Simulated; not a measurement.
# BPN (doublet): correlated methods under varied settings at distance B1–N2 = 2.558 Å

What do other methods and options give for BPN (doublet) at this geometry, and how long do they take?

The runs use an electronic-structure code, Gaussian basis; the settings change from run to run.

24 further runs of the same task are left out: 7 for a known fault of the program, 1 for a mislabelled method, 11 that didn't finish, 5 set aside as unsound or not needed.

### Step 1. The system

The geometry derives from a PBE0/def2-TZVP stationary point (not a proven minimum). One bond is set to the value named and the two fragments are kept rigid.

3 atoms, charge 0, spin multiplicity 2.

Atoms are counted from 1 here; the program's logs count them from 0.

Bond lengths: N2–P3 1.543 Å.

Geometry (Å):

```xyz
3

B     0.0000   -0.2197    2.1958
N     0.0000    0.1845   -0.3300
P     0.0000    0.0352   -1.8658
```

### Step 2. CCSD(T) on ROHF/cc-pVDZ

File in.yaml:

```yaml
crystal:
  periodic: [false, false, false]
  atoms:
    - {symbol: B, position_ang: [0.000000, -0.219670, 2.195844]}
    - {symbol: N, position_ang: [0.000000, 0.184486, -0.330026]}
    - {symbol: P, position_ang: [0.000000, 0.035184, -1.865818]}
basis:
  gaussian: {orbitals: cc-pVDZ}
magnetization: {spin_polarized: false, initial_magnetization: 1}
correlation: {method: ccsd_t, electrons: valence}
accuracy: high
scf: {omitted_lower_state_checks: [cluster_reference]}
output: {forces: true}
```

Command:

```bash
$ dft run in.yaml --threads 1 --pin off --events-out ev --progress --plain --max-ram 2393MiB
```

What it wrote (excerpt; [...] marks lines left out):

```text
Functional definition: HF
  name "HF"
  cite "Fock, Z. Phys. 61, 126 (1930) doi:10.1007/BF01340294"
  parent pbe
[...]
914 factors; integrals over basis functions are off by at most 3.5e-9 eV
[...]
mean field -11419.61732283 eV, -419.6631961193 hartree, gradient 3.8e-8 eV, S^2 0.750000; 12 other end points of the search recorded, 0 dependent functions left out
7 core orbitals not correlated: weight in the atoms' cores, before any rotation towards them, 1.000 or more for the frozen orbitals, at most 0.000 for the correlated occupied ones
reference -11419.61732283 eV, -419.6631961193 hartree; 7, 6 occupied and 32, 33 virtual orbitals, 914 factors
second order -9.40144928 eV of doubles, -0.05864853 eV of singles
cycle   1  -9.08784448 eV  change    3.7e-1 eV  update   1.5e-1
[...]
cycle  29  -9.95056808 eV  change  -2.2e-10 eV  update   1.1e-9
perturbative correction -0.52321822 eV, -0.0192279148 hartree
[...]
Total energy: -11430.09110912 eV, -420.0481006663 hartree
Atom 0 at     0.000000    -0.219670     2.195844 Å, force     0.000000     0.017976    -0.088891 eV/Å
Atom 1 at     0.000000     0.184486    -0.330026 Å, force    -0.000000    -0.133680    -1.037810 eV/Å
Atom 2 at     0.000000     0.035184    -1.865818 Å, force     0.000000     0.115704     1.126701 eV/Å
Dipole moment:     0.000000    -0.008862    -0.772000 e Å
Checks for a lower state left out: cluster_reference
```

It took 25 s on 1 thread of Arm Neoverse N1, shared host.

From the report: correlation -10.4738 eV; T1 0.021; largest double amplitude 0.13.

### Step 3. BCCD on ROHF/STO-3G

File in.yaml:

```yaml
crystal:
  periodic: [false, false, false]
  atoms:
    - {symbol: B, position_ang: [0.000000, -0.219670, 2.195844]}
    - {symbol: N, position_ang: [0.000000, 0.184486, -0.330026]}
    - {symbol: P, position_ang: [0.000000, 0.035184, -1.865818]}
basis:
  gaussian: {orbitals: STO-3G}
magnetization: {spin_polarized: false, initial_magnetization: 1}
correlation: {method: bccd, electrons: all}
scf: {lower_state_search: off}
output: {forces: true}
```

The command is unchanged.

What it wrote (excerpt; [...] marks lines left out):

```text
Functional definition: HF
  name "HF"
  cite "Fock, Z. Phys. 61, 126 (1930) doi:10.1007/BF01340294"
  parent pbe
[...]
224 factors; integrals over basis functions are off by at most 4.9e-5 eV
[...]
mean field -11285.50530711 eV, -414.7346704459 hartree, gradient 1.8e-10 eV, S^2 0.750000; 1 other end points of the search recorded, 0 dependent functions left out
reference -11285.50530711 eV, -414.7346704459 hartree; 14, 13 occupied and 5, 6 virtual orbitals, 224 factors
second order -6.14504339 eV of doubles, -0.00084720 eV of singles
cycle   1  -5.15873661 eV  change    9.9e-1 eV  update   1.4e-1
[...]
cycle  10  -6.01959320 eV  change   -2.3e-9 eV  update   2.5e-9
[...]
Total energy: -11291.52490030 eV, -414.9558864156 hartree
Atom 0 at     0.000000    -0.219670     2.195844 Å, force     0.000000     0.017260    -0.084665 eV/Å
Atom 1 at     0.000000     0.184486    -0.330026 Å, force     0.000000    -0.097400    -0.676913 eV/Å
Atom 2 at     0.000000     0.035184    -1.865818 Å, force    -0.000000     0.080140     0.761578 eV/Å
Dipole moment:     0.000000    -0.011448    -0.514270 e Å
Checks for a lower state left out: starts, cluster_reference, orbital_swaps, neighbouring_geometries, increment
```

It took 5.5 s on 1 thread of Arm Neoverse N1, shared host.

From the report: correlation -6.0196 eV; largest double amplitude 0.20.

### Step 4. MP2 on ROHF/cc-pVDZ

Changes to in.yaml since step 3:

```diff
@@ -7,6 +7,6 @@
 basis:
-  gaussian: {orbitals: STO-3G}
+  gaussian: {orbitals: cc-pVDZ}
 magnetization: {spin_polarized: false, initial_magnetization: 1}
-correlation: {method: bccd, electrons: all}
-scf: {lower_state_search: off}
+hamiltonian: {pseudopotentials: {relativity: scalar}}
+correlation: {method: mp2, electrons: outside_noble_gas}
 output: {forces: true}
```

The command is unchanged.

What it wrote (excerpt; [...] marks lines left out):

```text
Functional definition: HF
  name "HF"
  cite "Fock, Z. Phys. 61, 126 (1930) doi:10.1007/BF01340294"
  parent pbe
[...]
463 factors; integrals over basis functions are off by at most 7.3e-4 eV
[...]
mean field -11440.39050172 eV, -420.4265963631 hartree, gradient 1.7e-6 eV, S^2 0.750000; 13 other end points of the search recorded, 0 dependent functions left out
unrestricted determinant -11441.09457149 eV, -420.4524704499 hartree, S^2 1.6991
7 core orbitals not correlated: weight in the atoms' cores, before any rotation towards them, 1.000 or more for the frozen orbitals, at most 0.000 for the correlated occupied ones
reference -11440.39050172 eV, -420.4265963631 hartree; 7, 6 occupied and 32, 33 virtual orbitals, 463 factors
second order -9.41079543 eV of doubles, -0.05865647 eV of singles
[...]
Total energy: -11449.85995362 eV, -420.7745923018 hartree
Relativity: scalar
Atom 0 at     0.000000    -0.219670     2.195844 Å, force    -0.000000     0.023324    -0.117644 eV/Å
Atom 1 at     0.000000     0.184486    -0.330026 Å, force     0.000000    -0.014557     0.283963 eV/Å
Atom 2 at     0.000000     0.035184    -1.865818 Å, force    -0.000000    -0.008767    -0.166319 eV/Å
Dipole moment:     0.000000    -0.002909    -0.760522 e Å
```

Run time: 6.5 s. Hardware: 1 thread of Arm Neoverse N1, shared host.

### Step 5. CCSDT(Q)/B on UHF/6-31G

File in.yaml:

```yaml
crystal:
  periodic: [false, false, false]
  atoms:
    - {symbol: B, position_ang: [0.000000, -0.219670, 2.195844]}
    - {symbol: N, position_ang: [0.000000, 0.184486, -0.330026]}
    - {symbol: P, position_ang: [0.000000, 0.035184, -1.865818]}
basis:
  gaussian: {orbitals: 6-31G}
magnetization: {spin_polarized: true, initial_magnetization: 1}
correlation: {method: ccsdt_q_b, electrons: valence}
scf: {omitted_lower_state_checks: [cluster_reference]}
```

The command is unchanged.

What it wrote (excerpt; [...] marks lines left out):

```text
Functional definition: HF
  name "HF"
  cite "Fock, Z. Phys. 61, 126 (1930) doi:10.1007/BF01340294"
  parent pbe
[...]
669 factors; integrals over basis functions are off by at most 6.7e-8 eV
[...]
mean field -11417.59815933 eV, -419.5889932293 hartree, gradient 1.9e-6 eV, S^2 1.754776; 16 other end points of the search recorded, 0 dependent functions left out
7 core orbitals not correlated: weight in the atoms' cores, before any rotation towards them, 1.000 or more for the frozen orbitals, at most 0.000 for the correlated occupied ones
reference -11417.59815933 eV, -419.5889932293 hartree; 7, 6 occupied and 17, 18 virtual orbitals, 669 factors
second order -4.11120439 eV of doubles, -0.00000000 eV of singles
cycle   1  -4.48649499 eV  change   -3.8e-1 eV  update   1.6e-1
[...]
cycle  28  -6.42740555 eV  change    1.7e-7 eV  update   1.2e-6
perturbative correction -0.07028470 eV, -0.0025829150 hartree
WARN: the results are in doubt because among natural orbitals full CI differs from the method by -0.081 eV
Total energy: -11424.09584957 eV, -419.8277789415 hartree
In doubt: among natural orbitals full CI differs from the method by -0.081 eV
Checks for a lower state left out: cluster_reference
```

It took 19 s on 1 thread of Arm Neoverse N1, shared host.

From the report: ⟨S²⟩ of the determinant 1.755 (pure doublet: 0.75); correlation -6.4977 eV; T1 0.115; largest double amplitude 0.17. The determinant is far from a pure spin state, so its energy mixes those of several spin states (harmless only where they are near-degenerate, as at dissociation). Mind the lines of doubt at the end of the log.

### Step 6. HF/def2-SVP

File in.yaml:

```yaml
crystal:
  periodic: [false, false, false]
  atoms:
    - {symbol: B, position_ang: [0.000000, -0.219670, 2.195844]}
    - {symbol: N, position_ang: [0.000000, 0.184486, -0.330026]}
    - {symbol: P, position_ang: [0.000000, 0.035184, -1.865818]}
basis:
  gaussian: {orbitals: def2-SVP, fitting: {mean_field: def2-universal-jkfit}}
magnetization: {spin_polarized: true, initial_magnetization: 1}
hamiltonian: {xc: hf}
output: {forces: true, orbitals: {seedname: orbitals}}
```

Same command.

What it wrote (excerpt; [...] marks lines left out):

```text
Functional definition: HF
  name "HF"
  cite "Fock, Z. Phys. 61, 126 (1930) doi:10.1007/BF01340294"
  parent pbe
[...]
280 factors; integrals over basis functions are off by at most 7.3e-2 eV
[...]
mean field -11415.17558805 eV, -419.4999653768 hartree, gradient 1.0e-5 eV, S^2 1.710255; 9 other end points of the search recorded, 0 dependent functions left out
[...]
reference -11415.17558805 eV, -419.4999653768 hartree; 14, 13 occupied and 32, 33 virtual orbitals, 280 factors
Total energy: -11415.17558805 eV, -419.4999653768 hartree
Atom 0 at     0.000000    -0.219670     2.195844 Å, force    -0.000000    -0.011251     0.109808 eV/Å
Atom 1 at     0.000000     0.184486    -0.330026 Å, force     0.000000    -0.027622    -0.402768 eV/Å
Atom 2 at     0.000000     0.035184    -1.865818 Å, force    -0.000000     0.038874     0.292959 eV/Å
Dipole moment:    -0.000000    -0.000651    -0.729341 e Å
```

It took 6 s on 1 thread of Arm Neoverse N1, shared host.

From the report: ⟨S²⟩ of the determinant 1.710 (pure doublet: 0.75). The determinant is far from a pure spin state, so its energy mixes those of several spin states (harmless only where they are near-degenerate, as at dissociation).

### Step 7. CCSD(T) on UHF/def2-SVPD

File in.yaml:

```yaml
crystal:
  periodic: [false, false, false]
  atoms:
    - {symbol: B, position_ang: [0.000000, -0.219670, 2.195844]}
    - {symbol: N, position_ang: [0.000000, 0.184486, -0.330026]}
    - {symbol: P, position_ang: [0.000000, 0.035184, -1.865818]}
basis:
  gaussian: {orbitals: def2-SVPD}
magnetization: {spin_polarized: true, initial_magnetization: 1}
correlation: {method: ccsd_t, electrons: valence}
accuracy: high
```

The command is unchanged.

What it wrote (excerpt; [...] marks lines left out):

```text
Functional definition: HF
  name "HF"
  cite "Fock, Z. Phys. 61, 126 (1930) doi:10.1007/BF01340294"
  parent pbe
[...]
1199 factors; integrals over basis functions are off by at most 3.6e-9 eV
[...]
mean field -11415.33009838 eV, -419.5056435267 hartree, gradient 9.6e-8 eV, S^2 1.699896; 28 other end points of the search recorded, 0 dependent functions left out
determinant -11415.33009838 eV, -419.5056435267 hartree, with singles and doubles -11424.87019206 eV, -419.8562355031 hartree
determinant -11415.32928927 eV, -419.5056137925 hartree, with singles and doubles -11424.87346278 eV, -419.8563556999 hartree
determinant -11415.29361273 eV, -419.5043027039 hartree, with singles and doubles -11424.85242640 eV, -419.8555826272 hartree
determinant -11415.29311240 eV, -419.5042843171 hartree, with singles and doubles -11424.85127905 eV, -419.8555404628 hartree
[...]
determinant -11415.29361273 eV, -419.5043027039 hartree, with singles and doubles -11424.88539922 eV, -419.8567943558 hartree
determinant -11415.29311240 eV, -419.5042843171 hartree, with singles and doubles -11424.88462104 eV, -419.8567657585 hartree
determinant -11414.73998041 eV, -419.4839570915 hartree, with singles and doubles -11424.93241705 eV, -419.8585222292 hartree
[...]
7 core orbitals not correlated: weight in the atoms' cores, before any rotation towards them, 1.000 or more for the frozen orbitals, at most 0.000 for the correlated occupied ones
reference -11414.73998041 eV, -419.4839570915 hartree; 7, 6 occupied and 50, 51 virtual orbitals, 1199 factors
second order -9.69668616 eV of doubles, -0.00000000 eV of singles
cycle   1  -10.19243140 eV  change    5.2e-6 eV  update   1.1e-5
[...]
cycle  20  -10.19243618 eV  change   2.9e-10 eV  update  6.6e-10
perturbative correction -0.58620722 eV, -0.0215427179 hartree
Total energy: -11425.51862381 eV, -419.8800649302 hartree
```

It took 3.4 min on 1 thread of Arm Neoverse N1, shared host.

From the report: ⟨S²⟩ of the determinant 0.778 (pure doublet: 0.75); correlation -10.7786 eV; T1 0.026; largest double amplitude 0.12.

### Step 8. All runs side by side

 † marks a result that the program doubts.

| level | correlated | functions | energy (eV) | time |
| --- | --- | --- | --- | --- |
| CCSD(T) on ROHF/cc-pVDZ | valence | 46 | -11430.0911 | 25 s |
| BCCD on ROHF/STO-3G | all | 19 | -11291.5249 | 5.5 s |
| MP2 on ROHF/cc-pVDZ (relativity set) | outside noble gas | 46 | -11449.8600 | 6.5 s |
| CCSDT(Q)/B on UHF/6-31G † | valence | 31 | -11424.0958 | 19 s |
| HF/def2-SVP |  | 46 | -11415.1756 | 6 s |
| CCSD(T) on UHF/def2-SVPD | valence | 64 | -11425.5186 | 3.4 min |

### Step 9. Summary of results

| quantity | value |
| --- | --- |
| runs | 6 |
| quickest | BCCD on ROHF/STO-3G, 5.5 s |
| slowest | CCSD(T) on UHF/def2-SVPD, 3.4 min |

What this shows: Total energies in different bases, with other cores or another treatment of relativity can't be set against each other. CCSD(T) on UHF/def2-SVPD took 36 times as long as BCCD on ROHF/STO-3G; the jobs differ in more than the method.
